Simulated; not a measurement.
HfRu (CsCl type, Pm-3m), r²SCAN in a plane-wave PAW code, all energies at zero smearing, with the estimated change up to a 700 eV cutoff added, with one set of potentials and settings (totals compare only within such a set). Cell of 2 atoms (1 Ru, 1 Hf): -21625.497 eV.

```json
[
 {"element": "Ru", "reference phase": "P6_3/mmc, 2 atoms in the cell", "E (eV/atom)": "-5890.7039"},
 {"element": "Hf", "reference phase": "P6_3/mmc, 2 atoms in the cell", "E (eV/atom)": "-15733.0631"}
]
```

Formation energy per atom, worked out: (-21625.497 − 1×(-5890.7039) − 1×(-15733.0631))/2 = -0.865 eV/atom (-83 kJ per mol of atoms), at 0 K, without zero-point energy or fitted corrections.

Measured, for comparison: ΔH_f (eV/atom) -0.95 [room temperature; 298 K; as given in Amanda Wang, Ryan Kingsbury, Matthew McDermott et al., Scientific Reports (2021), doi:10.1038/s41598-021-94550-5] against -0.86. The calculation is for a static lattice.

The workflow started from an entry of the Crystallography Open Database (COD). Whether it is the stable phase at ambient conditions was not checked. Symmetry was held in the r²SCAN relaxation; its stability against distortions is not shown here. The run is not spin-polarised. The references are the lowest solids computed at this level, not always the standard phases. Scalar-relativistic: spin–orbit coupling is off unless named, which matters more the heavier the elements.

Potentials: the later of the program's two PAW sets.
